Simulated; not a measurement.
A calculation on cubic perovskite BaSnO₃ returned lattice constant a 4.176 Å, bulk modulus 133 GPa.

For reference: lattice constant a 4.116 Å (measured, temperature not stated, not corrected to a static lattice; as tabulated in Lee et al. (2017), arXiv:1707.09778).

Q: Which level of theory produced these numbers?
A. PBE
B. r²SCAN+SOC
C. PBEsol+SOC
D. LDA

A: A, PBE

The others give: r²SCAN+SOC 4.131 Å, 158 GPa; LDA 4.083 Å, 166 GPa; PBEsol+SOC 4.122 Å, 151 GPa.

Unless a cell is named, each level is at its own relaxed cell (LDA 13.61, PBE 14.56, PBEsol+SOC 14.01, r²SCAN+SOC 14.10 Å³/atom).

The program's density-functional and Hartree–Fock values are scalar-relativistic unless marked +SOC, with PAW data made under PBE.
